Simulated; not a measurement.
# AlH₃+ (doublet): one geometry, many settings at distance Al1–H3 = 2.820 Å, part 2 of 2

Gaussian basis; the settings change from run to run. The steps go on from the part before.

## (7) MRCISD+Q(relaxed)(5,6)/cc-pVDZ

Contents of in.yaml:

```yaml
crystal:
  periodic: [false, false, false]
  atoms:
    - {symbol: Al, position_ang: [0.000000, 0.052559, -0.042064]}
    - {symbol: H, position_ang: [0.000000, 0.221601, -1.593262]}
    - {symbol: H, position_ang: [0.000000, 0.358062, 2.761339]}
    - {symbol: H, position_ang: [0.000000, -1.986613, -0.042064]}
basis:
  gaussian: {orbitals: cc-pVDZ}
total_charge: 1
magnetization: {spin_polarized: false, initial_magnetization: 1}
correlation: {method: fic_mrcisd_q_relaxed, electrons: outside_noble_gas, active_space: {window: {electrons: 5, orbitals: 6}, states: [{multiplicity: 2, weights: [1, 1, 1, 0.5]}]}}
```

Started as:

```sh
> dft run in.yaml --threads 1 --pin off --events-out ev --progress --plain --max-ram 2393MiB
```

What it wrote:

```text
Functional definition: HF
  name "HF"
  cite "Fock, Z. Phys. 61, 126 (1930) doi:10.1007/BF01340294"
  parent pbe
  exchange = exact_x
  correlation = 0
592 factors; integrals over basis functions are off by at most 2.4e-7 eV
mean field evaluation 1: about -6615.4598 eV, gradient 9.3e0 eV
mean field evaluation 2: about -6615.4597 eV, gradient 9.3e0 eV
mean field evaluation 4: about -6616.8571 eV, gradient 3.3e0 eV
mean field evaluation 8: about -6617.2841 eV, gradient 2.4e-1 eV
mean field evaluation 16: about -6617.2849 eV, gradient 2.4e-6 eV
mean field -6617.28493950 eV, -243.1807361696 hartree, gradient 2.4e-6 eV, S^2 0.750000; 1 other end points of the search recorded, 0 dependent functions left out
reference -6617.28493950 eV, -243.1807361696 hartree; 8, 7 occupied and 25, 26 virtual orbitals, 592 factors
state -6618.33676657 eV, -243.2193901015 hartree
state -6617.68210834 eV, -243.1953318555 hartree
state -6616.06698751 eV, -243.1359772597 hartree
state -6614.67569209 eV, -243.0848480960 hartree
contracted CI cycle   1: correlation 0.00000000 eV, 0.0000000000 hartree, residual 7.79e0 eV
contracted CI cycle   2: correlation -1.27770737 eV, -0.0469548799 hartree, residual 1.92e0 eV
contracted CI cycle   3: correlation -1.37004422 eV, -0.0503481965 hartree, residual 9.15e-1 eV
contracted CI cycle   4: correlation -1.39110921 eV, -0.0511223205 hartree, residual 4.32e-1 eV
contracted CI cycle   5: correlation -1.39694004 eV, -0.0513365994 hartree, residual 2.73e-1 eV
contracted CI cycle   6: correlation -1.39987033 eV, -0.0514442858 hartree, residual 1.95e-1 eV
contracted CI cycle   7: correlation -1.40153959 eV, -0.0515056300 hartree, residual 1.44e-1 eV
contracted CI cycle   8: correlation -1.40246183 eV, -0.0515395214 hartree, residual 1.19e-1 eV
contracted CI cycle   9: correlation -1.40297634 eV, -0.0515584294 hartree, residual 7.62e-2 eV
contracted CI cycle  10: correlation -1.40318409 eV, -0.0515660643 hartree, residual 4.18e-2 eV
contracted CI cycle  11: correlation -1.40324037 eV, -0.0515681325 hartree, residual 2.34e-2 eV
contracted CI cycle  12: correlation -1.40325677 eV, -0.0515687352 hartree, residual 1.22e-2 eV
contracted CI cycle  13: correlation -1.40326154 eV, -0.0515689103 hartree, residual 6.49e-3 eV
contracted CI cycle  14: correlation -1.40326276 eV, -0.0515689553 hartree, residual 3.56e-3 eV
contracted CI cycle  15: correlation -1.40326313 eV, -0.0515689690 hartree, residual 1.88e-3 eV
contracted CI cycle  16: correlation -1.40326323 eV, -0.0515689725 hartree, residual 9.89e-4 eV
state -6618.33676657 eV, -243.2193901015 hartree; corrected -6619.81021762 eV, -243.2735384291 hartree
contracted CI cycle   1: correlation 0.00000000 eV, 0.0000000000 hartree, residual 7.16e0 eV
contracted CI cycle   2: correlation -1.13081209 eV, -0.0415565779 hartree, residual 1.71e0 eV
contracted CI cycle   3: correlation -1.21308823 eV, -0.0445801704 hartree, residual 7.78e-1 eV
contracted CI cycle   4: correlation -1.23069763 eV, -0.0452273036 hartree, residual 4.75e-1 eV
contracted CI cycle   5: correlation -1.24978319 eV, -0.0459286850 hartree, residual 7.28e-1 eV
contracted CI cycle   6: correlation -1.36095488 eV, -0.0500141694 hartree, residual 2.51e0 eV
contracted CI cycle   7: correlation -1.19014211 eV, -0.0437369159 hartree, residual 8.33e-1 eV
contracted CI cycle   8: correlation -1.20459098 eV, -0.0442679019 hartree, residual 3.88e-1 eV
contracted CI cycle   9: correlation -1.20916952 eV, -0.0444361601 hartree, residual 1.88e-1 eV
contracted CI cycle  10: correlation -1.21065355 eV, -0.0444906973 hartree, residual 1.34e-1 eV
contracted CI cycle  11: correlation -1.21130393 eV, -0.0445145983 hartree, residual 8.83e-2 eV
contracted CI cycle  12: correlation -1.21178976 eV, -0.0445324523 hartree, residual 1.05e-1 eV
contracted CI cycle  13: correlation -1.21419191 eV, -0.0446207295 hartree, residual 4.46e-1 eV
contracted CI cycle  14: correlation -1.21016704 eV, -0.0444728183 hartree, residual 1.55e-1 eV
contracted CI cycle  15: correlation -1.21066467 eV, -0.0444911059 hartree, residual 5.58e-2 eV
contracted CI cycle  16: correlation -1.21078310 eV, -0.0444954580 hartree, residual 3.35e-2 eV
contracted CI cycle  17: correlation -1.21081819 eV, -0.0444967477 hartree, residual 1.79e-2 eV
contracted CI cycle  18: correlation -1.21083168 eV, -0.0444972435 hartree, residual 1.33e-2 eV
contracted CI cycle  19: correlation -1.21083929 eV, -0.0444975232 hartree, residual 1.05e-2 eV
contracted CI cycle  20: correlation -1.21085055 eV, -0.0444979369 hartree, residual 2.02e-2 eV
contracted CI cycle  21: correlation -1.21071574 eV, -0.0444929826 hartree, residual 1.23e-1 eV
contracted CI cycle  22: correlation -1.21082096 eV, -0.0444968495 hartree, residual 1.48e-2 eV
contracted CI cycle  23: correlation -1.21082692 eV, -0.0444970686 hartree, residual 6.92e-3 eV
contracted CI cycle  24: correlation -1.21082850 eV, -0.0444971265 hartree, residual 3.92e-3 eV
contracted CI cycle  25: correlation -1.21082905 eV, -0.0444971467 hartree, residual 2.18e-3 eV
contracted CI cycle  26: correlation -1.21082923 eV, -0.0444971533 hartree, residual 1.65e-3 eV
contracted CI cycle  27: correlation -1.21082934 eV, -0.0444971574 hartree, residual 1.30e-3 eV
contracted CI cycle  28: correlation -1.21082957 eV, -0.0444971661 hartree, residual 3.37e-3 eV
contracted CI cycle  29: correlation -1.21082890 eV, -0.0444971412 hartree, residual 3.47e-3 eV
contracted CI cycle  30: correlation -1.21082910 eV, -0.0444971486 hartree, residual 9.92e-4 eV
state -6617.68210834 eV, -243.1953318555 hartree; corrected -6618.94385831 eV, -243.2417003116 hartree
contracted CI cycle   1: correlation 0.00000000 eV, 0.0000000000 hartree, residual 6.85e0 eV
contracted CI cycle   2: correlation -1.05196544 eV, -0.0386590169 hartree, residual 1.58e0 eV
contracted CI cycle   3: correlation -1.12892849 eV, -0.0414873567 hartree, residual 1.31e0 eV
contracted CI cycle   4: correlation -1.26519987 eV, -0.0464952375 hartree, residual 2.92e0 eV
contracted CI cycle   5: correlation -1.09171283 eV, -0.0401197066 hartree, residual 1.03e0 eV
contracted CI cycle   6: correlation -1.11169039 eV, -0.0408538683 hartree, residual 4.17e-1 eV
contracted CI cycle   7: correlation -1.11704958 eV, -0.0410508150 hartree, residual 2.54e-1 eV
contracted CI cycle   8: correlation -1.12049960 eV, -0.0411776009 hartree, residual 2.71e-1 eV
contracted CI cycle   9: correlation -1.06939632 eV, -0.0392995901 hartree, residual 2.95e0 eV
contracted CI cycle  10: correlation -1.11439730 eV, -0.0409533455 hartree, residual 2.33e-1 eV
contracted CI cycle  11: correlation -1.11582708 eV, -0.0410058890 hartree, residual 1.32e-1 eV
contracted CI cycle  12: correlation -1.11632480 eV, -0.0410241796 hartree, residual 7.12e-2 eV
contracted CI cycle  13: correlation -1.11653504 eV, -0.0410319059 hartree, residual 5.55e-2 eV
contracted CI cycle  14: correlation -1.11668921 eV, -0.0410375716 hartree, residual 4.97e-2 eV
contracted CI cycle  15: correlation -1.11767206 eV, -0.0410736906 hartree, residual 3.39e-1 eV
contracted CI cycle  16: correlation -1.11651250 eV, -0.0410310775 hartree, residual 6.67e-2 eV
contracted CI cycle  17: correlation -1.11669774 eV, -0.0410378851 hartree, residual 5.97e-2 eV
contracted CI cycle  18: correlation -1.11586840 eV, -0.0410074075 hartree, residual 2.48e-1 eV
contracted CI cycle  19: correlation -1.11647367 eV, -0.0410296504 hartree, residual 4.95e-2 eV
contracted CI cycle  20: correlation -1.11653432 eV, -0.0410318795 hartree, residual 2.74e-2 eV
contracted CI cycle  21: correlation -1.11655971 eV, -0.0410328126 hartree, residual 1.46e-2 eV
contracted CI cycle  22: correlation -1.11656676 eV, -0.0410330716 hartree, residual 8.14e-3 eV
contracted CI cycle  23: correlation -1.11656958 eV, -0.0410331752 hartree, residual 5.99e-3 eV
contracted CI cycle  24: correlation -1.11657454 eV, -0.0410333574 hartree, residual 1.50e-2 eV
contracted CI cycle  25: correlation -1.11656321 eV, -0.0410329413 hartree, residual 1.34e-2 eV
contracted CI cycle  26: correlation -1.11656724 eV, -0.0410330891 hartree, residual 6.94e-3 eV
contracted CI cycle  27: correlation -1.11656993 eV, -0.0410331880 hartree, residual 8.64e-3 eV
contracted CI cycle  28: correlation -1.11656496 eV, -0.0410330054 hartree, residual 1.04e-2 eV
contracted CI cycle  29: correlation -1.11656682 eV, -0.0410330739 hartree, residual 3.23e-3 eV
contracted CI cycle  30: correlation -1.11656719 eV, -0.0410330874 hartree, residual 1.77e-3 eV
contracted CI cycle  31: correlation -1.11656734 eV, -0.0410330928 hartree, residual 1.25e-3 eV
contracted CI cycle  32: correlation -1.11656742 eV, -0.0410330957 hartree, residual 1.10e-3 eV
state -6616.06698751 eV, -243.1359772597 hartree; corrected -6617.22319543 eV, -243.1784671170 hartree
contracted CI cycle   1: correlation 0.00000000 eV, 0.0000000000 hartree, residual 6.26e0 eV
contracted CI cycle   2: correlation -1.01071032 eV, -0.0371429194 hartree, residual 1.54e0 eV
contracted CI cycle   3: correlation -1.07021744 eV, -0.0393297655 hartree, residual 5.32e-1 eV
contracted CI cycle   4: correlation -1.07690838 eV, -0.0395756529 hartree, residual 2.25e-1 eV
contracted CI cycle   5: correlation -1.07849723 eV, -0.0396340420 hartree, residual 1.17e-1 eV
contracted CI cycle   6: correlation -1.07900844 eV, -0.0396528288 hartree, residual 8.06e-2 eV
contracted CI cycle   7: correlation -1.07932186 eV, -0.0396643469 hartree, residual 7.30e-2 eV
contracted CI cycle   8: correlation -1.07966175 eV, -0.0396768375 hartree, residual 8.55e-2 eV
contracted CI cycle   9: correlation -1.08027342 eV, -0.0396993158 hartree, residual 1.19e-1 eV
contracted CI cycle  10: correlation -1.08125005 eV, -0.0397352065 hartree, residual 1.27e-1 eV
contracted CI cycle  11: correlation -1.08187652 eV, -0.0397582288 hartree, residual 7.78e-2 eV
contracted CI cycle  12: correlation -1.08204399 eV, -0.0397643833 hartree, residual 3.28e-2 eV
contracted CI cycle  13: correlation -1.08207023 eV, -0.0397653476 hartree, residual 1.33e-2 eV
contracted CI cycle  14: correlation -1.08207512 eV, -0.0397655271 hartree, residual 5.82e-3 eV
contracted CI cycle  15: correlation -1.08207623 eV, -0.0397655681 hartree, residual 2.84e-3 eV
contracted CI cycle  16: correlation -1.08207653 eV, -0.0397655790 hartree, residual 1.73e-3 eV
contracted CI cycle  17: correlation -1.08207664 eV, -0.0397655832 hartree, residual 1.06e-3 eV
state -6614.67569209 eV, -243.0848480960 hartree; corrected -6615.80068173 eV, -243.1261907029 hartree
Total energy: -6618.25074635 eV, -243.2162289169 hartree
```

It took 3.1 s on 1 thread of Arm Neoverse V1, shared host.

From the report: 150 determinants; active occupations (of the averaged states) 1.94, 1.26, 1.10, 0.49, 0.15, 0.06.

## (8) All runs side by side

 † marks a result that the program doubts.

```tsv
level	correlated	functions	energy (eV)	time
CISD/6-31G	all	19	-6618.3042	0.69 s
CASSCF(3,3)/cc-pVDZ (mean of several states)		33	-6615.3387	0.39 s
MP2 on ROHF/aug-cc-pVDZ	outside noble gas	54	-6619.0374	0.84 s
BCCD on UHF/STO-3G †	outside noble gas	12	-6540.9093	0.48 s
CASSCF(5,6)/def2-SVP		33	-6616.7812	1.9 s
MRCISD+Q(relaxed)(5,6)/cc-pVDZ (mean of several states)	outside noble gas	33	-6618.2507	3.1 s
```

## (9) Summary of results

The summary covers parts 1 to 2.

```
quantity                                                           value
    runs                                                               6
quickest            CASSCF(3,3)/cc-pVDZ (mean of several states), 0.39 s
 slowest  MRCISD+Q(relaxed)(5,6)/cc-pVDZ (mean of several states), 3.1 s
```

**Reading.** Total energies in different bases, with other cores or another treatment of relativity can't be set against each other. MRCISD+Q(relaxed)(5,6)/cc-pVDZ (mean of several states) took 8 times as long as CASSCF(3,3)/cc-pVDZ (mean of several states); the jobs differ in more than the method.
